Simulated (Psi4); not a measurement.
# HF/3-21G run of C2H5F (SMILES CCF)

Aim: the energy change on altering one bond length of C2H5F at HF/3-21G, from 2 runs. 

The calculation is run with Psi4 1.11.

**Experimental background.**

NIST CCCBDB quotes, for the gas: dipole moment 1.96 D.

The runs below are set against these values where they give the same quantity.

**1. Starting point**

C2H5F: 8 atoms, total charge 0, spin state singlet. As SMILES, `CCF`. Geometry: relaxed at PBE0-D4/def2-TZVP.

Bond lengths: C1–C2 1.504 Å, C2–F3 1.386 Å, C1–H4 1.093 Å, C1–H5 1.092 Å, C1–H6 1.091 Å, C2–H7 1.094 Å, C2–H8 1.094 Å. Some angles: C1–C2–F3 110.1°, C1–C2–H7 111.6°, C1–C2–H8 111.6°, F3–C2–H7 107.4°, F3–C2–H8 107.4°, C2–C1–H4 109.9°, C2–C1–H5 110.8°, C2–C1–H6 110.8°, H7–C2–H8 108.6°, H4–C1–H5 108.4°.

**2. Energy and gradient at HF/3-21G**

Contents of c2h5f.xyz:

```xyz
8
C2H5F
C     -0.431700     0.566900    -0.264600
C      0.378400    -0.599100     0.230500
F      1.663300    -0.186400     0.546500
H     -1.443900     0.237400    -0.512600
H      0.018600     0.998500    -1.160400
H     -0.500300     1.343000     0.499800
H      0.464000    -1.381500    -0.529800
H     -0.056300    -1.036000     1.134800
```

Contents of c2h5f.py:

```python
import psi4

psi4.set_memory('1600 MB')
psi4.set_num_threads(1)
psi4.core.set_output_file('psi4.out', False)

with open('c2h5f.xyz') as f:
    atoms = ''.join(f.readlines()[2:])
mol = psi4.geometry('0 1\n' + atoms + 'symmetry c1')

psi4.set_options({
    'basis': '3-21G',
    'reference': 'rhf',
    'puream': True,
    'e_convergence': 1e-09,
    'd_convergence': 1e-08,
    'scf_type': 'pk',
})

e, wfn = psi4.gradient("scf", return_wfn=True)
psi4.oeprop(wfn, "LOWDIN_CHARGES", "DIPOLE", "QUADRUPOLE")
print('gradient / Eh bohr^-1')
print(e.np.round(6))
print(f'energy = {wfn.energy():.10f} Eh')
for k, v in sorted(psi4.core.scalar_variables().items()):
    print(f'{k:45s} {v:18.10f}')
```

Launch:

```console
$ python c2h5f.py
```

psi4.out, cut to the lines that bear on the results:

```text
[...]
  Running in c1 symmetry.
[...]
  Nuclear repulsion =   79.415969119109718
[...]
  Multiplicity = 1
[...]
  Nalpha       = 13
  Nbeta        = 13
[...]
    Number of basis functions: 37
[...]
   @RHF iter   1:  -177.06429408320588   -6.84371e-01   7.62559e-03 ADIIS/DIIS
[...]
   @RHF iter  10:  -177.10782736737900   -5.45697e-12   9.96947e-09 DIIS
[...]
    Orbital Energies [Eh]
    ---------------------
    Doubly Occupied:
       1A    -26.118639     2A    -11.249679     3A    -11.168698
       4A     -1.556834     5A     -1.038316     6A     -0.857205
       7A     -0.691987     8A     -0.672154     9A     -0.630440
      10A     -0.569315    11A     -0.544564    12A     -0.496694
      13A     -0.484056
[...]
  @RHF Final Energy:  -177.10782736737900
   => Energetics <=
    Nuclear Repulsion Energy =             79.4159691191097181
    One-Electron Energy =                -400.8904298066471483
    Two-Electron Energy =                 144.3666333201584280
    Total Energy =                       -177.1078273673790022
[...]
  -Total Gradient:
     Atom            X                  Y                   Z
    ------   -----------------  -----------------  -----------------
       1        0.010877648776    -0.009939977869     0.005522492885
       2        0.009195759585     0.024157801203    -0.002182795415
       3       -0.018007854777    -0.008458371774    -0.003867443081
       4       -0.005950812580    -0.002368260439    -0.001369250598
       5        0.001866694962     0.002256938122    -0.005735640437
       6       -0.001340256961     0.004358380581     0.004484257107
       7        0.004052878063    -0.006578450957    -0.006010400575
       8       -0.000694057068    -0.003428058867     0.009158780114
[...]
 Multipole Moments:
 ------------------------------------------------------------------------------------
     Multipole            Electronic (a.u.)      Nuclear  (a.u.)        Total (a.u.)
 ------------------------------------------------------------------------------------
 L = 1.  Multiply by 2.5417464519 to convert [e a0] to [Debye]
 Dipole X            :          4.4664538           -5.2858605           -0.8194066
 Dipole Y            :         -0.8092709            0.6205919           -0.1886790
 Dipole Z            :          1.5639257           -1.7809000           -0.2169743
 Magnitude           :                                                    0.8683921
 L = 2.  Multiply by 1.3450342976 to convert [e a0^2] to [Debye ang]
 Quadrupole XX       :        -97.7167160           82.4866906          -15.2300254
 Quadrupole XY       :         22.9584758          -22.7465654            0.2119104
[...]
```

Standard output:

```text
gradient / Eh bohr^-1
[[ 0.010878 -0.00994   0.005522]
 [ 0.009196  0.024158 -0.002183]
 [-0.018008 -0.008458 -0.003867]
 [-0.005951 -0.002368 -0.001369]
 [ 0.001867  0.002257 -0.005736]
 [-0.00134   0.004358  0.004484]
 [ 0.004053 -0.006578 -0.00601 ]
 [-0.000694 -0.003428  0.009159]]
energy = -177.1078273674 Eh
CURRENT ENERGY                                   -177.1078273674
CURRENT REFERENCE ENERGY                         -177.1078273674
DD SOLVATION ENERGY                                 0.0000000000
HF KINETIC ENERGY                                 176.6770830370
HF POTENTIAL ENERGY                              -353.7849104044
HF TOTAL ENERGY                                  -177.1078273674
HF VIRIAL RATIO                                     2.0024380317
NUCLEAR REPULSION ENERGY                           79.4159691191
ONE-ELECTRON ENERGY                              -400.8904298066
PCM POLARIZATION ENERGY                             0.0000000000
PE ENERGY                                           0.0000000000
SCF ITERATION ENERGY                             -177.1078273674
SCF ITERATIONS                                     10.0000000000
SCF TOTAL ENERGY                                 -177.1078273674
TWO-ELECTRON ENERGY                               144.3666333202
```

It took 1.4 s on 1 thread of Intel Xeon 6975P-C (Granite Rapids), shared host; peak memory 0.18 GiB.

**3. The distorted shape at the same level**

Contents of job.inp:

```
memory 1.6 GB

molecule {
  0 1
  C
  C 1 1.503643
  F 2 1.386054 1 110.09735
  H 1 1.092988 2 109.86921 3 -179.99878
  H 1 1.6373 4 108.36247 2 121.14449
  H 1 1.091487 4 108.36434 2 -121.15127
  H 2 1.094319 3 107.38351 1 121.66408
  H 2 1.094351 7 108.64763 3 -115.84888
  units angstrom
  symmetry c1
}

set {
  puream        true
  e_convergence 1e-09
  d_convergence 1e-08
  scf_type      pk
}

e_tot = gradient('hf/3-21G')
print_variables()
```

Launch:

```console
$ psi4 -n 1 job.inp job.out
```

job.out, cut to the lines that bear on the results:

```text
[...]
  Running in c1 symmetry.
[...]
  Nuclear repulsion =   77.849462459794182
[...]
  Multiplicity = 1
[...]
  Nalpha       = 13
  Nbeta        = 13
[...]
    Number of basis functions: 37
[...]
   @RHF iter   1:  -176.97507964803998   -8.68484e-01   7.40532e-03 ADIIS/DIIS
[...]
   @RHF iter  11:  -177.02238239998974   -8.52651e-14   1.68517e-09 DIIS
[...]
    Orbital Energies [Eh]
    ---------------------
    Doubly Occupied:
       1A    -26.121569     2A    -11.257507     3A    -11.219474
       4A     -1.559416     5A     -1.033975     6A     -0.845651
       7A     -0.691206     8A     -0.676688     9A     -0.630212
      10A     -0.562789    11A     -0.520725    12A     -0.501653
      13A     -0.424077
[...]
  @RHF Final Energy:  -177.02238239998974
   => Energetics <=
    Nuclear Repulsion Energy =             77.8494624597941822
    One-Electron Energy =                -397.6538037339170160
    Two-Electron Energy =                 142.7819588741331245
    Total Energy =                       -177.0223823999897377
[...]
 Multipole Moments:
 ------------------------------------------------------------------------------------
     Multipole            Electronic (a.u.)      Nuclear  (a.u.)        Total (a.u.)
 ------------------------------------------------------------------------------------
 L = 1.  Multiply by 2.5417464519 to convert [e a0] to [Debye]
 Dipole X            :          0.5597148           -0.3807398            0.1789751
 Dipole Y            :         -2.9116470            3.8036834            0.8920364
 Dipole Z            :          3.8288640           -4.0816354           -0.2527714
 Magnitude           :                                                    0.9442745
[...]
  -Total Gradient:
     Atom            X                  Y                   Z
    ------   -----------------  -----------------  -----------------
       1        0.054913141771     0.027224768853     0.037700985876
       2        0.013513574712    -0.012300309037    -0.010438933466
       3       -0.001792385220     0.017509847647    -0.005501238274
       4        0.008280443194     0.010889029162     0.001645328943
       5       -0.085869307885    -0.048775200184    -0.037285102567
       6        0.014009305651     0.003472460779     0.001123591938
       7       -0.009155769723     0.001323189412     0.005413778115
       8        0.006100997499     0.000656213369     0.007341589434
[...]
```

It took 1.6 s on 1 thread of Intel Xeon 6975P-C (Granite Rapids), shared host; peak memory 0.18 GiB.

**4. Results**

Level: HF/3-21G.

| quantity | value |
| --- | --- |
| first shape: total energy | -177.10783 Eh |
| first shape: dipole moment | 2.21 D |
| first shape: HOMO energy | -13.17 eV |
| first shape: LUMO energy | 7.39 eV |
| first shape: HOMO–LUMO gap | 20.56 eV |
| first shape: largest force on an atom | 1.334 eV/Å |
| distorted shape: total energy | -177.02238 Eh |
| distorted shape: dipole moment | 2.40 D |
| distorted shape: HOMO energy | -11.54 eV |
| distorted shape: LUMO energy | 4.39 eV |
| distorted shape: HOMO–LUMO gap | 15.93 eV |
| distorted shape: largest force on an atom | 5.428 eV/Å |
| energy change with the C1–H5 bond stretched from 1.092 to 1.637 Å | 2.325 eV |

With the C1–H5 bond stretched from 1.092 to 1.637 Å the energy rises by 2.33 eV (224 kJ/mol). The first shape isn't relaxed at this level, so the change isn't measured from a minimum. The largest force (first shape) is 1.33 eV/Å: the shape isn't a stationary point for this species at this level. Experiment gives 1.96 D for the dipole moment (NIST CCCBDB), so the computed value is 0.25 D (13 %) too high.
